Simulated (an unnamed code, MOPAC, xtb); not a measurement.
Diatomic CCl, multiplicity 2 (the spin of the measured ground state).

Constants: fifth-degree fit in 1/R to seven points, most abundant isotopes. Runs in def2 and cc sets follow the lowest solution found near the PBE0 minimum.

Cores are frozen in the correlated methods. CBS: X⁻³ extrapolation of the correlation energy, Hartree–Fock from the larger set. The state reached by PM6 isn't checked.

The values were computed with the unnamed code; MOPAC for PM6 (differences of heats of formation); xtb for the GFN methods. Values without a source in brackets are computed. The GFN methods have no spin term and hold the electronic entropy of 300 K.

D_e counts from each atom's lowest state at the same level, without counterpoise or zero-point energy.

| level | r_e (Å) | ω_e (cm⁻¹) | ω_e x_e (cm⁻¹) | D_e (eV) | dipole (D) |
|---|---|---|---|---|---|
| PM6 | 1.661 | 785 | 3.6 | - | - |
| GFN1-xTB | 1.579 | 1104 | 7.1 | - | - |
| GFN2-xTB | 1.590 | 988 | 5.0 | - | - |
| B97M-V/def2-TZVPP | 1.646 | 886 | 5.5 | 4.38 | 1.56 |
| CCSD/aug-cc-pV(Q+d)Z | 1.648 | 886 | 5.2 | - | - |
| CCSD(T)/def2-QZVPP | 1.652 | … | 5.3 | 4.11 | - |
| CCSD(T)/CBS(aug-cc-pV(T+d)Z, aug-cc-pV(Q+d)Z) | 1.650 | 878 | 5.2 | - | - |
| CCSD(T)/CBS(def2-TZVPP, def2-QZVPP) | … | … | 5.2 | - | - |

Task: Some entries are withheld; supply them.

Result: 
- CCSD(T)/CBS(def2-TZVPP, def2-QZVPP), r_e (Å): 1.651
- CCSD(T)/CBS(def2-TZVPP, def2-QZVPP), ω_e (cm⁻¹): 879
- CCSD(T)/def2-QZVPP, ω_e (cm⁻¹): 877

Measured for the ground state: r_e 1.645 Å [Huber and Herzberg (1979), NIST Chemistry WebBook]. ω_e 876.9 cm-1, ω_e x_e 5.447 cm-1, B_e 0.69714 cm-1, α_e 0.0068528 cm-1 [Irikura, J. Phys. Chem. Ref. Data 36, 389 (2007)]. D_0 4.054 ± 0.14 eV (a handbook's tabulated 298 K bond energy less 3RT/2; such tables hold older values) [Luo, bond dissociation energies, CRC Handbook].
